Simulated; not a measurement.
# BH2+ (triplet): one geometry, many settings at distance B1–H2 = 1.789 Å

What do other methods and options give for BH2+ (triplet) at this geometry, and how long do they take?

Method: the settings change from run to run; program: unnamed code, Gaussian basis.

12 further runs of the same task are left out: 9 that didn't finish, 3 set aside as unsound or not needed.

## Step 1: The system

The geometry derives from a PBE0/def2-TZVP stationary point (not a proven minimum). One bond is set to the value named and the two fragments are kept rigid.

3 atoms, charge 1, spin multiplicity 3.

Atoms are counted from 1 here; the program's logs count them from 0.

Bond lengths: B1–H3 1.291 Å.

## Step 2: CCSD(T)/cc-pVTZ

The input, in.yaml:

```yaml
crystal:
  periodic: [false, false, false]
  atoms:
    - {symbol: B, position_ang: [0.000000, -0.021546, -0.202054]}
    - {symbol: H, position_ang: [0.000000, 0.963196, 1.291534]}
    - {symbol: H, position_ang: [0.000000, -0.732102, 0.875668]}
basis:
  gaussian: {orbitals: cc-pVTZ}
total_charge: 1
magnetization: {spin_polarized: true, initial_magnetization: 2}
hamiltonian: {xc: {name: PBE}}
correlation: {method: ccsd_t, electrons: valence}
```

The run is started by

```sh
$ dft run in.yaml --threads 1 --pin off --events-out ev --progress --plain --max-ram 2393MiB
```

The program printed (excerpt; [...] marks lines left out):

```text
Functional definition: PBE
  name "PBE"
  cite "Perdew, Burke & Ernzerhof, Phys. Rev. Lett. 77, 3865 (1996) doi:10.1103/PhysRevLett.77.3865"
  parent pbe
[...]
328 factors; integrals over basis functions are off by at most 1.1e-3 eV
[...]
mean field -691.68874820 eV, -25.4190926528 hartree, gradient 2.0e-6 eV, S^2 2.006169; 0 other end points of the search recorded, 0 dependent functions left out
1 core orbitals not correlated: weight in the atoms' cores, before any rotation towards them, 1.000 or more for the frozen orbitals, at most 0.000 for the correlated occupied ones
reference -688.79418409 eV, -25.3127193837 hartree; 3, 1 occupied and 54, 56 virtual orbitals, 328 factors
second order -1.47481774 eV of doubles, -0.15151294 eV of singles
cycle   1  -1.87725473 eV  change   -2.5e-1 eV  update   4.3e-2
[...]
cycle  10  -2.02240768 eV  change   -4.0e-6 eV  update   4.4e-6
perturbative correction -0.04766274 eV, -0.0017515734 hartree
Total energy: -690.86425450 eV, -25.3887930683 hartree
```

Wall time 1.3 s (1 thread of Intel Xeon Platinum 8259CL at 2.50GHz, shared host).

From the report: ⟨S²⟩ of the determinant 2.006 (pure triplet: 2.00); correlation -2.0701 eV; T1 0.026; largest double amplitude 0.07. The orbitals are Kohn-Sham ones, so correlation energy and T1 don't compare with those on Hartree-Fock orbitals.

## Step 3: CCSDT(Q)/B/aug-cc-pVDZ

The input, in.yaml:

```yaml
crystal:
  periodic: [false, false, false]
  atoms:
    - {symbol: B, position_ang: [0.000000, -0.021546, -0.202054]}
    - {symbol: H, position_ang: [0.000000, 0.963196, 1.291534]}
    - {symbol: H, position_ang: [0.000000, -0.732102, 0.875668]}
basis:
  gaussian: {orbitals: aug-cc-pVDZ}
total_charge: 1
magnetization: {spin_polarized: false, initial_magnetization: 2}
hamiltonian: {xc: {name: PBE0}}
correlation: {method: ccsdt_q_b, electrons: outside_noble_gas}
```

Launched as before.

The program printed:

```text
Functional definition: PBE0
  name "PBE0"
  cite "Adamo & Barone, J. Chem. Phys. 110, 6158 (1999) doi:10.1063/1.478522"
  cite "Perdew, Burke & Ernzerhof, Phys. Rev. Lett. 77, 3865 (1996) doi:10.1103/PhysRevLett.77.3865"
  parent pbe
  parameter a = 0.25
  parameter kappa = 0.804
  parameter beta = 0.06672455060314922
  exchange = (1 - a)*pbe_x(kappa = kappa, mu = beta*pi^2/3) + a*exact_x
  correlation = pbe_c(beta = beta)
680 factors; integrals over basis functions are off by at most 2.1e-7 eV
mean field evaluation 1: about -691.2025 eV, gradient 8.4e0 eV
mean field evaluation 2: about -691.1998 eV, gradient 8.4e0 eV
mean field evaluation 4: about -691.6884 eV, gradient 1.4e0 eV
mean field evaluation 8: about -691.7111 eV, gradient 3.2e-2 eV
mean field evaluation 16: about -691.7111 eV, gradient 4.6e-6 eV
mean field -691.71111167 eV, -25.4199144953 hartree, gradient 4.6e-6 eV, S^2 2.000000; 0 other end points of the search recorded, 0 dependent functions left out
1 core orbitals not correlated: weight in the atoms' cores, before any rotation towards them, 1.000 or more for the frozen orbitals, at most 0.000 for the correlated occupied ones
reference -688.68607334 eV, -25.3087463872 hartree; 3, 1 occupied and 37, 39 virtual orbitals, 680 factors
second order -1.26267145 eV of doubles, -0.15251692 eV of singles
cycle   1  -1.70758215 eV  change   -2.9e-1 eV  update   4.8e-2
cycle   2  -1.88236779 eV  change   -1.7e-1 eV  update   2.3e-2
cycle   3  -1.89971152 eV  change   -1.7e-2 eV  update   9.7e-3
cycle   4  -1.91133555 eV  change   -1.2e-2 eV  update   4.6e-3
cycle   5  -1.91076967 eV  change    5.7e-4 eV  update   1.5e-3
cycle   6  -1.91058214 eV  change    1.9e-4 eV  update   4.5e-4
cycle   7  -1.91090204 eV  change   -3.2e-4 eV  update   1.8e-4
cycle   8  -1.91089530 eV  change    6.7e-6 eV  update   6.3e-5
cycle   9  -1.91086870 eV  change    2.7e-5 eV  update   2.4e-5
cycle  10  -1.91088441 eV  change   -1.6e-5 eV  update   9.8e-6
cycle  11  -1.91088468 eV  change   -2.7e-7 eV  update   4.2e-6
cycle  12  -1.91088243 eV  change    2.2e-6 eV  update   1.9e-6
cycle  13  -1.91088131 eV  change    1.1e-6 eV  update   6.5e-7
cycle  14  -1.91088124 eV  change    6.3e-8 eV  update   2.7e-7
perturbative correction -0.00041473 eV, -0.0000152412 hartree
Total energy: -690.59736932 eV, -25.3789852188 hartree
```

It took 5.5 s on 1 thread of Intel Xeon Platinum 8259CL at 2.50GHz, shared host.

From the report: correlation -1.9113 eV; T1 0.030; largest double amplitude 0.08. The orbitals are Kohn-Sham ones, so correlation energy and T1 don't compare with those on Hartree-Fock orbitals.

## Step 4: BCCD(T) on ROHF/x2c-TZVPPall

The input, in.yaml:

```yaml
crystal:
  periodic: [false, false, false]
  atoms:
    - {symbol: B, position_ang: [0.000000, -0.021546, -0.202054]}
    - {symbol: H, position_ang: [0.000000, 0.963196, 1.291534]}
    - {symbol: H, position_ang: [0.000000, -0.732102, 0.875668]}
basis:
  gaussian: {orbitals: x2c-TZVPPall}
total_charge: 1
magnetization: {spin_polarized: false, initial_magnetization: 2}
correlation: {method: bccd_t, electrons: all}
accuracy: high
output: {forces: true}
```

Same command.

The program printed (excerpt; [...] marks lines left out):

```text
Functional definition: HF
  name "HF"
  cite "Fock, Z. Phys. 61, 126 (1930) doi:10.1007/BF01340294"
  parent pbe
[...]
939 factors; integrals over basis functions are off by at most 3.0e-9 eV
[...]
mean field -689.15478803 eV, -25.3259713341 hartree, gradient 1.3e-8 eV, S^2 2.000000; 0 other end points of the search recorded, 0 dependent functions left out
[...]
reference -689.15478803 eV, -25.3259713341 hartree; 4, 2 occupied and 55, 57 virtual orbitals, 939 factors
second order -1.75097271 eV of doubles, -0.05923387 eV of singles
cycle   1  -2.13883777 eV  change   -3.3e-1 eV  update   5.2e-2
[...]
cycle  24  -2.33674068 eV  change   2.6e-10 eV  update  4.9e-10
perturbative correction -0.04667746 eV, -0.0017153652 hartree
[...]
Total energy: -691.53820617 eV, -25.4135603354 hartree
Relativity: scalar
Atom 0 at     0.000000    -0.021546    -0.202054 Å, force     0.000000     0.118199     2.257588 eV/Å
Atom 1 at     0.000000     0.963196     1.291534 Å, force    -0.000000    -0.405120    -1.120749 eV/Å
Atom 2 at     0.000000    -0.732102     0.875668 Å, force     0.000000     0.286921    -1.136838 eV/Å
Dipole moment:     0.000000     0.052596     0.125637 e Å
```

It took 19 s on 1 thread of Intel Xeon Platinum 8259CL at 2.50GHz, shared host; peak memory 0.63 GiB.

From the report: correlation -2.3834 eV; largest double amplitude 0.07.

## Step 5: CCSDT(Q) on UHF/aug-cc-pVDZ

The input, in.yaml:

```yaml
crystal:
  periodic: [false, false, false]
  atoms:
    - {symbol: B, position_ang: [0.000000, -0.021546, -0.202054]}
    - {symbol: H, position_ang: [0.000000, 0.963196, 1.291534]}
    - {symbol: H, position_ang: [0.000000, -0.732102, 0.875668]}
basis:
  gaussian: {orbitals: aug-cc-pVDZ}
total_charge: 1
magnetization: {spin_polarized: true, initial_magnetization: 2}
correlation: {method: ccsdt_q, electrons: valence}
accuracy: high
scf: {lower_state_search: light}
output: {forces: true}
```

Same command.

The program printed (excerpt; [...] marks lines left out):

```text
Functional definition: HF
  name "HF"
  cite "Fock, Z. Phys. 61, 126 (1930) doi:10.1007/BF01340294"
  parent pbe
[...]
782 factors; integrals over basis functions are off by at most 2.8e-9 eV
[...]
mean field -688.97846980 eV, -25.3194917588 hartree, gradient 1.7e-8 eV, S^2 2.019585; 0 other end points of the search recorded, 0 dependent functions left out
1 core orbitals not correlated: weight in the atoms' cores, before any rotation towards them, 1.000 or more for the frozen orbitals, at most 0.000 for the correlated occupied ones
reference -688.97846980 eV, -25.3194917588 hartree; 3, 1 occupied and 37, 39 virtual orbitals, 782 factors
second order -1.09295177 eV of doubles, -0.00000000 eV of singles
cycle   1  -1.37680890 eV  change   -2.8e-1 eV  update   5.1e-2
[...]
cycle  22  -1.63152740 eV  change   1.7e-10 eV  update  3.1e-10
perturbative correction -0.00032469 eV, -0.0000119323 hartree
[...]
Total energy: -690.61032189 eV, -25.3794612170 hartree
Atom 0 at     0.000000    -0.021546    -0.202054 Å, force    -0.000000     0.288081     1.909672 eV/Å
Atom 1 at     0.000000     0.963196     1.291534 Å, force     0.000000    -0.367885    -1.073788 eV/Å
Atom 2 at     0.000000    -0.732102     0.875668 Å, force     0.000000     0.079804    -0.835884 eV/Å
Dipole moment:    -0.000000     0.046669     0.116785 e Å
```

Wall time 36 s (1 thread of Intel Xeon Platinum 8259CL at 2.50GHz, shared host); peak memory 0.81 GiB.

From the report: ⟨S²⟩ of the determinant 2.020 (pure triplet: 2.00); correlation -1.6319 eV; T1 0.029; largest double amplitude 0.07.

## Step 6: CCSDT/cc-pVTZ

The input, in.yaml:

```yaml
crystal:
  periodic: [false, false, false]
  atoms:
    - {symbol: B, position_ang: [0.000000, -0.021546, -0.202054]}
    - {symbol: H, position_ang: [0.000000, 0.963196, 1.291534]}
    - {symbol: H, position_ang: [0.000000, -0.732102, 0.875668]}
basis:
  gaussian: {orbitals: cc-pVTZ}
total_charge: 1
magnetization: {spin_polarized: true, initial_magnetization: 2}
hamiltonian: {xc: {name: PBE}}
correlation: {method: ccsdt, electrons: outside_noble_gas}
output: {forces: true}
```

Launched as before.

The program printed (excerpt; [...] marks lines left out):

```text
Functional definition: PBE
  name "PBE"
  cite "Perdew, Burke & Ernzerhof, Phys. Rev. Lett. 77, 3865 (1996) doi:10.1103/PhysRevLett.77.3865"
  parent pbe
[...]
716 factors; integrals over basis functions are off by at most 2.0e-7 eV
[...]
mean field -691.68874586 eV, -25.4190925669 hartree, gradient 2.0e-6 eV, S^2 2.006169; 0 other end points of the search recorded, 0 dependent functions left out
1 core orbitals not correlated: weight in the atoms' cores, before any rotation towards them, 1.000 or more for the frozen orbitals, at most 0.000 for the correlated occupied ones
reference -688.79418912 eV, -25.3127195688 hartree; 3, 1 occupied and 54, 56 virtual orbitals, 716 factors
second order -1.47482383 eV of doubles, -0.15151309 eV of singles
cycle   1  -1.87725181 eV  change   -2.5e-1 eV  update   4.6e-2
[...]
cycle  14  -2.08435592 eV  change    3.1e-7 eV  update   2.1e-7
[...]
Total energy: -690.87854505 eV, -25.3893182361 hartree
Atom 0 at     0.000000    -0.021546    -0.202054 Å, force     0.000000     0.183515     2.146288 eV/Å
Atom 1 at     0.000000     0.963196     1.291534 Å, force     0.000000    -0.403436    -1.115209 eV/Å
Atom 2 at     0.000000    -0.732102     0.875668 Å, force    -0.000000     0.219921    -1.031079 eV/Å
Dipole moment:    -0.000000     0.051139     0.123740 e Å
```

Wall time 56 s (1 thread of Intel Xeon Platinum 8259CL at 2.50GHz, shared host); peak memory 0.72 GiB.

From the report: ⟨S²⟩ of the determinant 2.006 (pure triplet: 2.00); correlation -2.0844 eV; T1 0.026; largest double amplitude 0.08. The orbitals are Kohn-Sham ones, so correlation energy and T1 don't compare with those on Hartree-Fock orbitals.

## Step 7: The runs in one table

Where basis and cores are those of an earlier FCI/cc-pVTZ run (-690.9108 eV), and the state is the same kind, the miss against it is given.

```tsv
level	correlated	functions	energy (eV)	from FCI (meV)	time
CCSD(T)/cc-pVTZ (on PBE orbitals)	valence	58	-690.8643	46.6	1.3 s
CCSDT(Q)/B/aug-cc-pVDZ (on PBE0 orbitals)	outside noble gas	41	-690.5974		5.5 s
BCCD(T) on ROHF/x2c-TZVPPall	all	59	-691.5382		19 s
CCSDT(Q) on UHF/aug-cc-pVDZ	valence	41	-690.6103		36 s
CCSDT/cc-pVTZ (on PBE orbitals)	outside noble gas	58	-690.8785	32.3	56 s
```

## Step 8: Results

```
quantity                                     value
    runs                                         5
quickest  CCSD(T)/cc-pVTZ (on PBE orbitals), 1.3 s
 slowest     CCSDT/cc-pVTZ (on PBE orbitals), 56 s
```

What this shows: Total energies in different bases, with other cores or another treatment of relativity can't be set against each other. CCSDT/cc-pVTZ (on PBE orbitals) took 42 times as long as CCSD(T)/cc-pVTZ (on PBE orbitals); the jobs differ in more than the method. Among the correlated runs with a miss given, it spans +32 to +47 meV. Cores frozen from Kohn-Sham orbitals shift the total energy.
